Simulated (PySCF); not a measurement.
# SiS (SMILES [Si-]#[S+]) at CAM-B3LYP/cc-pVTZ

Aim: the vertical ionisation energy of SiS at CAM-B3LYP/cc-pVTZ, from 2 runs. The job is set up through a Python script.

The calculation is run with PySCF 2.14.0.

6 further runs of the same task are left out: 6 set aside as unsound or not needed.

**Measured values to compare with.**

From NIST CCCBDB, for the gas: dipole moment 1.73 D.

How close the calculation comes is told below.

**1. The molecule**

The species is SiS (2 atoms), meant as a singlet with charge 0. As SMILES, `[Si-]#[S+]`. The bond length is the measured one.

Bond lengths: Si1–S2 1.929 Å.

**2. The energy at CAM-B3LYP/cc-pVTZ**

The input, job.py:

```python
from pyscf import gto, dft

molecule = gto.M(
    atom='''
Si     0.000000     0.000000     0.000000
S      0.000000     0.000000     1.929321
''',
    verbose=4,
    basis='cc-pvtz',
    charge=0,
    max_memory=1860,
)

calc0 = dft.RKS(molecule)
calc0.xc = 'cam-b3lyp'
calc0.conv_tol = 1e-10
calc0.grids.level = 5
calc0.kernel()
if not calc0.converged:
    calc0 = calc0.newton().run(calc0.mo_coeff, calc0.mo_occ)

e_final = calc0.e_tot
print('Final energy', e_final)
```

On the command line:

```bash
$ OMP_NUM_THREADS=1 python job.py
```

Output:

```text
PySCF version 2.14.0

[INPUT] num. atoms = 2
[INPUT] num. electrons = 30
[INPUT] charge = 0
[INPUT] spin (= nelec alpha-beta = 2S) = 0
[INPUT] symmetry False subgroup None
[INPUT] Mole.unit = angstrom
[INPUT] Symbol           X                Y                Z      unit          X                Y                Z       unit  Magmom
[INPUT]  1 Si     0.000000000000   0.000000000000   0.000000000000 AA    0.000000000000   0.000000000000   0.000000000000 Bohr   0.0
[INPUT]  2 S      0.000000000000   0.000000000000   1.929321000000 AA    0.000000000000   0.000000000000   3.645888296372 Bohr   0.0

nuclear repulsion = 61.4390737705545
number of shells = 18
number of NR pGTOs = 118
number of NR cGTOs = 68
basis = cc-pvtz
ecp = {}

******** <class 'pyscf.dft.rks.RKS'> ********
method = RKS
initial guess = minao
damping factor = 0
level_shift factor = 0
DIIS = <class 'pyscf.scf.diis.CDIIS'>
diis_start_cycle = 1
diis_space = 8
diis_damp = 0
SCF conv_tol = 1e-10
SCF conv_tol_grad = None
SCF max_cycles = 50
direct_scf = True
direct_scf_tol = 1e-13
XC library pyscf.dft.libxc version 7.0.0
    S. Lehtola, C. Steigemann, M. J.T. Oliveira, and M. A.L. Marques.,  SoftwareX 7, 1–5 (2018)
XC functionals = cam-b3lyp
    T. Yanai, D. P. Tew, and N. C. Handy.,  Chem. Phys. Lett. 393, 51 (2004)
radial grids:
    Treutler-Ahlrichs [JCP 102, 346 (1995); DOI:10.1063/1.469408] (M4) radial grids

becke partition: Becke, JCP 88, 2547 (1988); DOI:10.1063/1.454033
pruning grids: <function nwchem_prune>
grids dens level: 5
symmetrized grids: False
atomic radii adjust function: <function treutler_atomic_radii_adjust>
small_rho_cutoff = 0
Set gradient conv threshold to 1e-05
Initial guess from minao.
tot grids = 86600
init E= -687.747103994236
  HOMO = -0.286064796560469  LUMO = -0.0795045991284828  gap/eV = 5.62079
cycle= 1 E= -687.673582597403  delta_E= 0.0735  |g|= 0.393  |ddm|= 1.26
  HOMO = -0.290940800577491  LUMO = -0.0614713532838454  gap/eV = 6.24418
cycle= 2 E= -687.567631193521  delta_E= 0.106  |g|= 0.709  |ddm|= 0.863
  HOMO = -0.339104085939282  LUMO = -0.047522046424692  gap/eV = 7.93435
cycle= 3 E= -687.73438878612  delta_E= -0.167  |g|= 0.0173  |ddm|= 0.496
  HOMO = -0.342389847941503  LUMO = -0.0452207080114841  gap/eV = 8.08638
cycle= 4 E= -687.734509056319  delta_E= -0.00012  |g|= 0.00295  |ddm|= 0.0242
  HOMO = -0.341776254129905  LUMO = -0.0443982795968787  gap/eV = 8.09207
cycle= 5 E= -687.734513589233  delta_E= -4.53e-06  |g|= 0.00127  |ddm|= 0.00587
  HOMO = -0.341923990164741  LUMO = -0.0445794429926608  gap/eV = 8.09116
cycle= 6 E= -687.734514160748  delta_E= -5.72e-07  |g|= 0.000293  |ddm|= 0.00125
  HOMO = -0.341909563984989  LUMO = -0.0445805802756121  gap/eV = 8.09073
cycle= 7 E= -687.734514189899  delta_E= -2.92e-08  |g|= 8.54e-05  |ddm|= 0.000387
  HOMO = -0.341918201419909  LUMO = -0.0445916979297906  gap/eV = 8.09067
cycle= 8 E= -687.734514192673  delta_E= -2.77e-09  |g|= 2.06e-05  |ddm|= 0.000136
  HOMO = -0.341915129077486  LUMO = -0.0445904500099122  gap/eV = 8.09062
cycle= 9 E= -687.734514192882  delta_E= -2.09e-10  |g|= 2.74e-06  |ddm|= 4.3e-05
  HOMO = -0.341915498492092  LUMO = -0.0445907500155759  gap/eV = 8.09062
cycle= 10 E= -687.734514192888  delta_E= -6.71e-12  |g|= 3.45e-07  |ddm|= 7.72e-06
  HOMO = -0.341915488441268  LUMO = -0.0445907387135453  gap/eV = 8.09062
Extra cycle  E= -687.734514192887  delta_E= 1.25e-12  |g|= 3.74e-07  |ddm|= 7.08e-07
converged SCF energy = -687.734514192887
Final energy -687.7345141928871
```

Run time: 6.6 s. Hardware: 1 thread of Arm Neoverse V2, shared host; peak memory 0.32 GiB.

**3. The doublet cation at the same level**

The input, input.xyz:

```xyz
2

Si     0.000000     0.000000     0.000000
S      0.000000     0.000000     1.929321
```

The input, run.py:

```python
from pyscf import gto, dft

mol = gto.M(
    atom='input.xyz',
    spin=1,
    verbose=4,
    charge=1,
    max_memory=1860,
    basis='cc-pvtz',
)

mf = dft.UKS(mol)
mf.xc = 'cam-b3lyp'
mf.conv_tol = 1e-10
mf.grids.level = 5
mf.kernel()
if not mf.converged:
    mf = mf.newton().run(mf.mo_coeff, mf.mo_occ)

etot = mf.e_tot
print('E = %.10f Eh' % etot)
```

On the command line:

```bash
$ OMP_NUM_THREADS=1 python run.py
```

Output:

```text
PySCF version 2.14.0

[INPUT] num. atoms = 2
[INPUT] num. electrons = 29
[INPUT] charge = 1
[INPUT] spin (= nelec alpha-beta = 2S) = 1
[INPUT] symmetry False subgroup None
[INPUT] Mole.unit = angstrom
[INPUT] Symbol           X                Y                Z      unit          X                Y                Z       unit  Magmom
[INPUT]  1 Si     0.000000000000   0.000000000000   0.000000000000 AA    0.000000000000   0.000000000000   0.000000000000 Bohr   0.0
[INPUT]  2 S      0.000000000000   0.000000000000   1.929321000000 AA    0.000000000000   0.000000000000   3.645888296372 Bohr   0.0

nuclear repulsion = 61.4390737705545
number of shells = 18
number of NR pGTOs = 118
number of NR cGTOs = 68
basis = cc-pvtz
ecp = {}

******** <class 'pyscf.dft.uks.UKS'> ********
method = UKS
initial guess = minao
damping factor = 0
level_shift factor = 0
DIIS = <class 'pyscf.scf.diis.CDIIS'>
diis_start_cycle = 1
diis_space = 8
diis_damp = 0
SCF conv_tol = 1e-10
SCF conv_tol_grad = None
SCF max_cycles = 50
direct_scf = True
direct_scf_tol = 1e-13
number electrons alpha = 15  beta = 14
XC library pyscf.dft.libxc version 7.0.0
    S. Lehtola, C. Steigemann, M. J.T. Oliveira, and M. A.L. Marques.,  SoftwareX 7, 1–5 (2018)
XC functionals = cam-b3lyp
    T. Yanai, D. P. Tew, and N. C. Handy.,  Chem. Phys. Lett. 393, 51 (2004)
radial grids:
    Treutler-Ahlrichs [JCP 102, 346 (1995); DOI:10.1063/1.469408] (M4) radial grids

becke partition: Becke, JCP 88, 2547 (1988); DOI:10.1063/1.454033
pruning grids: <function nwchem_prune>
grids dens level: 5
symmetrized grids: False
atomic radii adjust function: <function treutler_atomic_radii_adjust>
small_rho_cutoff = 0
Set gradient conv threshold to 1e-05
tot grids = 86600
init E= -687.747103994237
[... the frontier-level lines of each cycle are left out ...]


cycle= 1 E= -687.25466670562  delta_E= 0.492  |g|= 0.317  |ddm|= 0.928
cycle= 2 E= -687.052643266279  delta_E= 0.202  |g|= 0.66  |ddm|= 0.789
cycle= 3 E= -687.347264277922  delta_E= -0.295  |g|= 0.046  |ddm|= 0.445
cycle= 4 E= -687.348328315349  delta_E= -0.00106  |g|= 0.017  |ddm|= 0.0441
cycle= 5 E= -687.348560059908  delta_E= -0.000232  |g|= 0.00329  |ddm|= 0.0182
cycle= 6 E= -687.348578627036  delta_E= -1.86e-05  |g|= 0.00133  |ddm|= 0.00564
cycle= 7 E= -687.348582074012  delta_E= -3.45e-06  |g|= 0.000509  |ddm|= 0.0022
cycle= 8 E= -687.348583491246  delta_E= -1.42e-06  |g|= 0.000307  |ddm|= 0.00164
cycle= 9 E= -687.348584405194  delta_E= -9.14e-07  |g|= 0.000117  |ddm|= 0.00201
cycle= 10 E= -687.348584526657  delta_E= -1.21e-07  |g|= 5.11e-05  |ddm|= 0.000749
cycle= 11 E= -687.348584545506  delta_E= -1.88e-08  |g|= 2.38e-05  |ddm|= 0.000284
cycle= 12 E= -687.348584548189  delta_E= -2.68e-09  |g|= 5.31e-06  |ddm|= 0.000104
cycle= 13 E= -687.348584548313  delta_E= -1.24e-10  |g|= 1.25e-06  |ddm|= 2.49e-05
cycle= 14 E= -687.348584548316  delta_E= -2.61e-12  |g|= 2.52e-07  |ddm|= 2.78e-06
Extra cycle  E= -687.348584548315  delta_E= 2.27e-13  |g|= 1.11e-07  |ddm|= 4.68e-07
converged SCF energy = -687.348584548315  <S^2> = 0.75990288  2S+1 = 2.0098785
E = -687.3485845483 Eh
```

It took 13 s on 1 thread of Arm Neoverse V2, shared host; peak memory 0.33 GiB.

**4. Outcome**

Level: CAM-B3LYP/cc-pVTZ.

```
                                          quantity          value
                         singlet SiS: total energy  -687.73451 Eh
                        singlet SiS: dipole moment         1.91 D
                          singlet SiS: HOMO energy       -9.30 eV
                          singlet SiS: LUMO energy       -1.21 eV
                        singlet SiS: HOMO–LUMO gap        8.09 eV
                      doublet cation: total energy  -687.34858 Eh
doublet cation: HOMO energy (highest over α and β)      -16.44 eV
 doublet cation: LUMO energy (lowest over α and β)      -11.72 eV
                              doublet cation: ⟨S²⟩          0.760
vertical ionisation energy (to the doublet cation)      10.502 eV
```

Removing an electron at fixed nuclei costs 10.50 eV (1013 kJ/mol). −ε(HOMO) before ionisation, 9.30 eV, is 1.20 eV below this ionisation energy. At CAM-B3LYP/cc-pVTZ: Experiment gives 1.73 D for the dipole moment (NIST CCCBDB), so the computed value is 0.18 D (10 %) too high.
